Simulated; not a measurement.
**PH4− (triplet): correlated methods under varied settings at a displaced geometry (v1)**

What do other methods and options give for PH4− (triplet) at this geometry, and how long do they take?

Method: the settings change from run to run; program: unnamed code, Gaussian basis.

24 further runs of the same task are left out: 4 for a known fault of the program, 7 that didn't finish, 13 set aside as unsound or not needed.

### Step 1. The system

The geometry is a PBE0/def2-TZVPD stationary point (not a proven minimum) with its atoms shifted at random (size 0.040 Å).

5 atoms, charge -1, spin multiplicity 3.

Atoms are counted from 1 here; the program's logs count them from 0.

Bond lengths: P1–H2 1.522 Å, P1–H3 1.463 Å, P1–H4 1.503 Å, P1–H5 1.430 Å. Angles: H2–P1–H3 91.3°, H2–P1–H4 91.8°, H2–P1–H5 173.0°, H3–P1–H4 108.3°, H3–P1–H5 93.2°, H4–P1–H5 91.8°.

### Step 2. MP2 on ROHF/def2-SVP

in.yaml reads:

```yaml
crystal:
  periodic: [false, false, false]
  atoms:
    - {symbol: P, position_ang: [0.044714, -0.000113, 0.004732]}
    - {symbol: H, position_ang: [0.184584, -0.016255, -1.511161]}
    - {symbol: H, position_ang: [-0.771618, 1.212447, -0.049034]}
    - {symbol: H, position_ang: [-0.874395, -1.189151, -0.019232]}
    - {symbol: H, position_ang: [0.087386, -0.003580, 1.434019]}
basis:
  gaussian: {orbitals: def2-SVP}
total_charge: -1
magnetization: {spin_polarized: false, initial_magnetization: 2}
hamiltonian: {pseudopotentials: {relativity: scalar}}
correlation: {method: mp2, electrons: all}
output: {forces: true}
```

Launch:

```
$ dft run in.yaml --threads 1 --pin off --events-out ev --progress --plain --max-ram 2393MiB
```

What it wrote:

```text
Functional definition: HF
  name "HF"
  cite "Fock, Z. Phys. 61, 126 (1930) doi:10.1007/BF01340294"
  parent pbe
  exchange = exact_x
  correlation = 0
369 factors; integrals over basis functions are off by at most 1.1e-3 eV
mean field evaluation 1: about -9344.3026 eV, gradient 1.4e1 eV
mean field evaluation 2: about -9344.3111 eV, gradient 1.4e1 eV
mean field evaluation 4: about -9345.2521 eV, gradient 1.5e0 eV
mean field evaluation 8: about -9345.3105 eV, gradient 3.6e-1 eV
mean field evaluation 16: about -9345.3637 eV, gradient 2.3e-6 eV
mean field evaluation 32: about -9345.3180 eV, gradient 6.6e-1 eV
a density is far from that of the atoms, so the factors are made again for it
388 factors; integrals over basis functions are off by at most 1.1e-3 eV
mean field evaluation 64: about -9345.3235 eV, gradient 1.8e0 eV
mean field -9345.36391781 eV, -343.4357894643 hartree, gradient 3.5e-6 eV, S^2 2.000000; 5 other end points of the search recorded, 0 dependent functions left out
mean field evaluation 96: about -9345.5828 eV, gradient 1.4e-4 eV
reference -9345.36391781 eV, -343.4357894643 hartree; 11, 9 occupied and 27, 29 virtual orbitals, 388 factors
second order -4.55112073 eV of doubles, -0.11480375 eV of singles
the calculation of the forces begins
Total energy: -9350.02984228 eV, -343.6072590260 hartree
Relativity: scalar
Atom 0 at     0.044714    -0.000113     0.004732 Å, force     0.122972     2.859161    -0.951554 eV/Å
Atom 1 at     0.184584    -0.016255    -1.511161 Å, force     0.438133     0.197147    -0.627328 eV/Å
Atom 2 at    -0.771618     1.212447    -0.049034 Å, force     0.791224    -0.434396     0.104910 eV/Å
Atom 3 at    -0.874395    -1.189151    -0.019232 Å, force    -1.732176    -2.849233     0.012262 eV/Å
Atom 4 at     0.087386    -0.003580     1.434019 Å, force     0.379848     0.227321     1.461710 eV/Å
Dipole moment:     0.390271     0.461871     0.104593 e Å
```

It took 1.1 s on 1 thread of Arm Neoverse V1, shared host.

### Step 3. BCCD on UHF/6-31G*

in.yaml, as its differences from that of step 2:

```diff
@@ -9,7 +9,6 @@
 basis:
-  gaussian: {orbitals: def2-SVP}
+  gaussian: {orbitals: "6-31G*"}
 total_charge: -1
-magnetization: {spin_polarized: false, initial_magnetization: 2}
-hamiltonian: {pseudopotentials: {relativity: scalar}}
-correlation: {method: mp2, electrons: all}
-output: {forces: true}
+magnetization: {spin_polarized: true, initial_magnetization: 2}
+correlation: {method: bccd, electrons: outside_noble_gas}
+scf: {lower_state_search: light}
```

Launched as before.

What it wrote:

```text
Functional definition: HF
  name "HF"
  cite "Fock, Z. Phys. 61, 126 (1930) doi:10.1007/BF01340294"
  parent pbe
  exchange = exact_x
  correlation = 0
293 factors; integrals over basis functions are off by at most 9.5e-4 eV
mean field evaluation 1: about -9326.5106 eV, gradient 1.0e1 eV
mean field evaluation 2: about -9326.5944 eV, gradient 1.0e1 eV
mean field evaluation 4: about -9327.7630 eV, gradient 1.6e0 eV
mean field evaluation 8: about -9327.8284 eV, gradient 3.4e-1 eV
mean field evaluation 16: about -9327.8451 eV, gradient 2.6e-5 eV
mean field evaluation 32: about -9327.8341 eV, gradient 5.7e-1 eV
mean field evaluation 64: about -9326.4317 eV, gradient 3.5e-1 eV
a density is far from that of the atoms, so the factors are made again for it
330 factors; integrals over basis functions are off by at most 1.7e-4 eV
mean field evaluation 96: about -9327.8451 eV, gradient 8.0e-4 eV
mean field evaluation 128: about -9326.4461 eV, gradient 9.6e-2 eV
mean field evaluation 160: about -9326.4457 eV, gradient 8.9e-4 eV
mean field -9327.84506474 eV, -342.7919834889 hartree, gradient 2.8e-6 eV, S^2 2.018114; 5 other end points of the search recorded, 0 dependent functions left out
determinant -9327.84506474 eV, -342.7919834889 hartree, with singles and doubles -9331.55325596 eV, -342.9282570026 hartree
determinant -9326.44566080 eV, -342.7405563426 hartree, with singles and doubles -9330.50054081 eV, -342.8895704342 hartree
5 core orbitals not correlated: weight in the atoms' cores, before any rotation towards them, 1.000 or more for the frozen orbitals, at most 0.000 for the correlated occupied ones
reference -9327.84506474 eV, -342.7919834889 hartree; 6, 4 occupied and 16, 18 virtual orbitals, 330 factors
second order -2.93533189 eV of doubles, -0.00000000 eV of singles
cycle   1  -3.70537275 eV  change    2.8e-3 eV  update   6.1e-3
cycle   2  -3.70272727 eV  change    2.6e-3 eV  update   9.9e-4
cycle   3  -3.70246759 eV  change    2.6e-4 eV  update   5.4e-4
cycle   4  -3.70247849 eV  change   -1.1e-5 eV  update   3.8e-4
cycle   5  -3.70252139 eV  change   -4.3e-5 eV  update   2.8e-4
cycle   6  -3.70252269 eV  change   -1.3e-6 eV  update   1.7e-4
cycle   7  -3.70255111 eV  change   -2.8e-5 eV  update   8.8e-5
cycle   8  -3.70252451 eV  change    2.7e-5 eV  update   3.3e-5
cycle   9  -3.70251913 eV  change    5.4e-6 eV  update   9.6e-6
Total energy: -9331.54758388 eV, -342.9280485573 hartree
```

It took 0.72 s on 1 thread of Arm Neoverse V1, shared host.

From the report: ⟨S²⟩ of the determinant 2.018 (pure triplet: 2.00); correlation -3.7025 eV; largest double amplitude 0.05.

### Step 4. CCSD(T) on ROHF/aug-cc-pVDZ

in.yaml, as its differences from that of step 3:

```diff
@@ -9,6 +9,6 @@
 basis:
-  gaussian: {orbitals: "6-31G*"}
+  gaussian: {orbitals: aug-cc-pVDZ}
 total_charge: -1
-magnetization: {spin_polarized: true, initial_magnetization: 2}
-correlation: {method: bccd, electrons: outside_noble_gas}
-scf: {lower_state_search: light}
+magnetization: {spin_polarized: false, initial_magnetization: 2}
+correlation: {method: ccsd_t, electrons: valence, diis_vectors: 12}
+scf: {omitted_lower_state_checks: [cluster_reference]}
```

Launched as before.

What it wrote:

```text
Functional definition: HF
  name "HF"
  cite "Fock, Z. Phys. 61, 126 (1930) doi:10.1007/BF01340294"
  parent pbe
  exchange = exact_x
  correlation = 0
these checks for a lower state are left out or cut short: cluster_reference
613 factors; integrals over basis functions are off by at most 1.1e-3 eV
mean field evaluation 1: about -9328.7399 eV, gradient 2.0e1 eV
mean field evaluation 2: about -9328.7406 eV, gradient 2.0e1 eV
mean field evaluation 4: about -9331.2428 eV, gradient 1.8e0 eV
mean field evaluation 8: about -9331.2903 eV, gradient 2.3e-3 eV
mean field evaluation 16: about -9331.2332 eV, gradient 1.2e0 eV
mean field evaluation 32: about -9331.2883 eV, gradient 1.8e-1 eV
a density is far from that of the atoms, so the factors are made again for it
621 factors; integrals over basis functions are off by at most 1.1e-3 eV
mean field evaluation 64: about -9331.2836 eV, gradient 5.5e-1 eV
mean field evaluation 96: about -9330.3707 eV, gradient 3.0e0 eV
mean field -9331.29027277 eV, -342.9185925486 hartree, gradient 2.0e-6 eV, S^2 2.000000; 9 other end points of the search recorded, 0 dependent functions left out
5 core orbitals not correlated: weight in the atoms' cores, before any rotation towards them, 1.000 or more for the frozen orbitals, at most 0.000 for the correlated occupied ones
reference -9331.29027277 eV, -342.9185925486 hartree; 6, 4 occupied and 52, 54 virtual orbitals, 621 factors
second order -4.49145546 eV of doubles, -0.08836593 eV of singles
cycle   1  -5.22352630 eV  change   -6.4e-1 eV  update   7.8e-2
cycle   2  -5.48770263 eV  change   -2.6e-1 eV  update   3.3e-2
cycle   3  -5.51001179 eV  change   -2.2e-2 eV  update   1.4e-2
cycle   4  -5.49821411 eV  change    1.2e-2 eV  update   6.0e-3
cycle   5  -5.49798135 eV  change    2.3e-4 eV  update   2.2e-3
cycle   6  -5.49813528 eV  change   -1.5e-4 eV  update   8.2e-4
cycle   7  -5.49834202 eV  change   -2.1e-4 eV  update   4.3e-4
cycle   8  -5.49844053 eV  change   -9.9e-5 eV  update   2.1e-4
cycle   9  -5.49836272 eV  change    7.8e-5 eV  update   8.8e-5
cycle  10  -5.49837247 eV  change   -9.8e-6 eV  update   3.3e-5
cycle  11  -5.49837587 eV  change   -3.4e-6 eV  update   1.4e-5
cycle  12  -5.49836911 eV  change    6.8e-6 eV  update   5.2e-6
perturbative correction -0.17950188 eV, -0.0065965723 hartree
Total energy: -9336.96814376 eV, -343.1272504588 hartree
Checks for a lower state left out: cluster_reference
```

Run time: 4 s. Hardware: 1 thread of Arm Neoverse V1, shared host.

From the report: correlation -5.6779 eV; T1 0.033; largest double amplitude 0.04.

### Step 5. MP2 on ROHF/6-31G

in.yaml, as its differences from that of step 4:

```diff
@@ -9,6 +9,5 @@
 basis:
-  gaussian: {orbitals: aug-cc-pVDZ}
+  gaussian: {orbitals: 6-31G}
 total_charge: -1
 magnetization: {spin_polarized: false, initial_magnetization: 2}
-correlation: {method: ccsd_t, electrons: valence, diis_vectors: 12}
-scf: {omitted_lower_state_checks: [cluster_reference]}
+correlation: {method: mp2, electrons: outside_noble_gas}
```

Launched as before.

What it wrote:

```text
Functional definition: HF
  name "HF"
  cite "Fock, Z. Phys. 61, 126 (1930) doi:10.1007/BF01340294"
  parent pbe
  exchange = exact_x
  correlation = 0
268 factors; integrals over basis functions are off by at most 2.5e-4 eV
mean field evaluation 1: about -9324.8560 eV, gradient 1.2e1 eV
mean field evaluation 2: about -9324.8654 eV, gradient 1.2e1 eV
mean field evaluation 4: about -9325.6370 eV, gradient 8.3e-1 eV
mean field evaluation 8: about -9325.6453 eV, gradient 1.1e-2 eV
mean field evaluation 16: about -9325.6438 eV, gradient 1.5e-1 eV
a density is far from that of the atoms, so the factors are made again for it
293 factors; integrals over basis functions are off by at most 2.1e-5 eV
mean field evaluation 32: about -9325.6455 eV, gradient 2.0e-6 eV
mean field -9325.64551100 eV, -342.7111513795 hartree, gradient 2.0e-6 eV, S^2 2.000000; 5 other end points of the search recorded, 0 dependent functions left out
mean field evaluation 64: about -9325.7874 eV, gradient 1.0e0 eV
5 core orbitals not correlated: weight in the atoms' cores, before any rotation towards them, 1.000 or more for the frozen orbitals, at most 0.000 for the correlated occupied ones
reference -9325.64551100 eV, -342.7111513795 hartree; 6, 4 occupied and 10, 12 virtual orbitals, 293 factors
second order -1.95293881 eV of doubles, -0.07718431 eV of singles
Total energy: -9327.67563411 eV, -342.7857570281 hartree
```

It took 0.36 s on 1 thread of Arm Neoverse V1, shared host.

[end of part 1 of 2]
